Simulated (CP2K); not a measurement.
**AM1 run of CH2N2 (cyanamide)**

Aim: the energy change on altering one bond length of CH2N2 (cyanamide) at AM1, from 2 runs. 

Program for the calculation: CP2K 2026.2.

4 further runs of the same task are left out: 3 that didn't finish, 1 set aside as unsound or not needed.

**Experimental background.**

NIST CCCBDB quotes, for the gas: dipole moment 4.32 D.

The runs below are set against these values where they give the same quantity.

## Step 1: The molecule

CH2N2: 5 atoms, total charge 0, spin state singlet. SMILES: `N#CN`. Geometry: relaxed at PBE0-D4/def2-TZVP.

Bond lengths: N1–C2 1.154 Å, C2–N3 1.335 Å, N3–H4 1.009 Å, N3–H5 1.009 Å. Angles: N1–C2–N3 177.4°, C2–N3–H4 115.2°, C2–N3–H5 115.2°, H4–N3–H5 113.6°.

## Step 2: The energy at AM1

mol.inp reads:

```
&GLOBAL
   PROJECT_NAME mol
   RUN_TYPE ENERGY
   PRINT_LEVEL MEDIUM
&END
&FORCE_EVAL
   METHOD QUICKSTEP
   &DFT
      &QS
         METHOD AM1
         EPS_DEFAULT 1.0E-10
         &SE
            &COULOMB
               CUTOFF [angstrom] 50
               RC_RANGE [angstrom] 0
            &END
            &EXCHANGE
               CUTOFF [angstrom] 50
               RC_RANGE [angstrom] 0
            &END
         &END
      &END
      &POISSON
         PERIODIC NONE
         POISSON_SOLVER ANALYTIC
      &END
      &SCF
         SCF_GUESS ATOMIC
         EPS_SCF 1.0E-07
         MAX_SCF 30
         &OT
            MINIMIZER DIIS
            PRECONDITIONER FULL_ALL
         &END
         &OUTER_SCF
            EPS_SCF 1.0E-07
            MAX_SCF 5
         &END
      &END
      &PRINT
         &MOMENTS
            PERIODIC F
            REFERENCE COM
            MAX_MOMENT 1
         &END
         &MO_CUBES
            NLUMO 3
            NHOMO -1
            WRITE_CUBE F
         &END
         &HIRSHFELD OFF
         &END
      &END
   &END
   &SUBSYS
      &CELL
         ABC 11.3 12.5 12.3
         PERIODIC NONE
      &END
      &COORD
         N      0.447810    -1.270520     1.345510
         C      0.216740    -0.523780     0.496350
         N     -0.007960     0.313840    -0.518670
         H     -0.900000     0.205110    -0.976640
         H      0.243420     1.275350    -0.346570
      &END
      &TOPOLOGY
         &CENTER_COORDINATES
         &END
      &END
   &END
&END
```

Run with:

```sh
$ OMP_NUM_THREADS=1 cp2k.psmp -i mol.inp > mol.out 2>&1
```

The log of the run, shortened:

```text
CP2K| version string:                                       CP2K version 2026.2
[...]
 GLOBAL| Method name                                                        CP2K
[...]
 GLOBAL| Run type                                                         ENERGY
[...]
                             - Atoms:                                          5
[...]
                             - Spherical basis functions:                     14
[...]
 Number of electrons:                                                         16
[...]
     1 OT DIIS     0.15E+00    0.0     0.49285191       -17.3007655274 -1.73E+01
[...]
     7 OT DIIS     0.15E+00    0.0     0.00000003       -20.9036501110 -6.15E-13
  *** SCF run converged in     7 steps ***
  Core-core repulsion energy [eV]:                            711.98580336217310
  Core Hamiltonian energy [eV]:                              -915.13127685114023
  Two-electron integral energy [eV]:                         -731.34354737122749
  Electronic energy [eV]:                                   -1280.80305053675397
  Total energy [eV]:                                         -568.81724717458087
  Atomic reference energy [eV]:                               570.15362472811137
  Heat of formation [kcal/mol]:                                30.81760093633969
[...]
 SE_DIPOLE| Moment [Debye]          1.62471229      -2.64985077       1.55265211
 SE_DIPOLE| Derivative [a.u.]       0.00000000       0.00000000       0.00000000
 *** WARNING in qs_scf_post_se.F:140 :: Printing of MO cube files not ***
 *** implemented for Semi-Empirical method.                           ***
 ENERGY| Total FORCE_EVAL ( QS ) energy [hartree]            -20.903650111037273
[...]
```

It took 0.53 s on 1 thread of Arm Neoverse V1, shared host.

## Step 3: The distorted shape at the same level

calc.inp reads:

```
&FORCE_EVAL
  METHOD Quickstep
  &DFT
    # Quickstep
    &QS
      METHOD AM1
      EPS_DEFAULT 1.0E-10
      &SE
        &COULOMB
          CUTOFF [angstrom] 50
          RC_RANGE [angstrom] 0
        &END COULOMB
        &EXCHANGE
          CUTOFF [angstrom] 50
          RC_RANGE [angstrom] 0
        &END EXCHANGE
      &END SE
    &END QS
    # cluster boundary conditions
    &POISSON
      PERIODIC NONE
      POISSON_SOLVER ANALYTIC
    &END POISSON
    &SCF
      SCF_GUESS ATOMIC
      EPS_SCF 1.0E-07
      MAX_SCF 30
      &OT
        MINIMIZER DIIS
        PRECONDITIONER FULL_ALL
      &END OT
      &OUTER_SCF
        EPS_SCF 1.0E-07
        MAX_SCF 5
      &END OUTER_SCF
    &END SCF
    # extra output
    &PRINT
      &MOMENTS
        PERIODIC F
        REFERENCE COM
        MAX_MOMENT 1
      &END MOMENTS
      &MO_CUBES
        NLUMO 3
        NHOMO -1
        WRITE_CUBE F
      &END MO_CUBES
      &HIRSHFELD OFF
      &END HIRSHFELD
    &END PRINT
  &END DFT
  # atoms, cell and kinds
  &SUBSYS
    &CELL
      ABC 11.4 12.8 12.6
      PERIODIC NONE
    &END CELL
    &COORD
      N      0.515226    -1.521827     1.650041
      C      0.284156    -0.775087     0.800881
      N     -0.007960     0.313840    -0.518670
      H     -0.900000     0.205110    -0.976640
      H      0.243420     1.275350    -0.346570
    &END COORD
    &TOPOLOGY
      &CENTER_COORDINATES
      &END CENTER_COORDINATES
    &END TOPOLOGY
  &END SUBSYS
&END FORCE_EVAL

&GLOBAL
  PROJECT_NAME calc
  RUN_TYPE ENERGY
  PRINT_LEVEL MEDIUM
&END GLOBAL
```

Run with:

```sh
$ OMP_NUM_THREADS=1 cp2k.psmp -i calc.inp -o calc.out
```

The log of the run, shortened:

```text
CP2K| version string:                                       CP2K version 2026.2
[...]
 GLOBAL| Method name                                                        CP2K
[...]
 GLOBAL| Run type                                                         ENERGY
[...]
                             - Atoms:                                          5
[...]
                             - Spherical basis functions:                     14
[...]
 Number of electrons:                                                         16
[...]
     1 OT DIIS     0.15E+00    0.0     0.46953032       -17.4467373097 -1.74E+01
[...]
     9 OT DIIS     0.15E+00    0.0     0.00000005       -20.8092543821 -5.83E-13
  *** SCF run converged in     9 steps ***
  Core-core repulsion energy [eV]:                            653.05616787152042
  Core Hamiltonian energy [eV]:                              -905.82769428142842
  Two-electron integral energy [eV]:                         -626.95416469990357
  Electronic energy [eV]:                                   -1219.30477663138026
  Total energy [eV]:                                         -566.24860875985985
  Atomic reference energy [eV]:                               570.15362472811137
  Heat of formation [kcal/mol]:                                90.05181465498283
[...]
 SE_DIPOLE| Moment [Debye]          1.68330400      -2.57553500       1.32007833
 SE_DIPOLE| Derivative [a.u.]       0.00000000       0.00000000       0.00000000
 *** WARNING in qs_scf_post_se.F:140 :: Printing of MO cube files not ***
 *** implemented for Semi-Empirical method.                           ***
 ENERGY| Total FORCE_EVAL ( QS ) energy [hartree]            -20.809254382093037
[...]
```

It took 0.57 s on 1 thread of Arm Neoverse V1, shared host.

## Step 4: What came out

At AM1:

| quantity | value |
| --- | --- |
| first shape: total energy | -20.90365 Eh |
| first shape: dipole moment | 3.47 D |
| first shape: heat of formation | 30.8 kcal/mol |
| distorted shape: total energy | -20.80925 Eh |
| distorted shape: dipole moment | 3.35 D |
| distorted shape: heat of formation | 90.1 kcal/mol |
| energy change with the C2–N3 bond stretched from 1.335 to 1.736 Å | 2.569 eV |

What this shows: With the C2–N3 bond stretched from 1.335 to 1.736 Å the energy rises by 2.57 eV (59 kcal/mol). The first shape isn't relaxed at this level, so the change isn't measured from a minimum. Experiment gives 4.32 D for the dipole moment (NIST CCCBDB), so the computed value is 0.85 D (20 %) too low.
